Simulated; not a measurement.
According to r²SCAN+D4 (plane waves, PAW), Se in the trigonal Se type structure (P3_121) relaxes to a = 4.360 Å, c = 5.013 Å. Se has 2 nearest neighbours from 2.38 Å (bent).

The Kohn–Sham gap is 1.17 eV (indirect). The valence maximum lies on the L–H line, 25 % of the way from L and the conduction minimum at H (2 equivalent valleys).

Measured, for comparison: gap (eV) 1.95 [optical gap; temperature not stated; as given in Hadeel Moustafa, Jiban Kangsabanik, Fabian Bertoldo et al., Physical Review Materials (2024), arXiv:2306.05092] against 1.17 (no spin–orbit coupling). The calculation is for a static lattice.

Symmetry was held in the r²SCAN+D4 relaxation. Scalar-relativistic: spin–orbit coupling is off unless named, which matters more the heavier the elements.

Potentials: the earlier of the program's two PAW sets. The files were generated under PBE; for other functionals the program regenerates the frozen cores, and for LDA and PBEsol the local potential too.
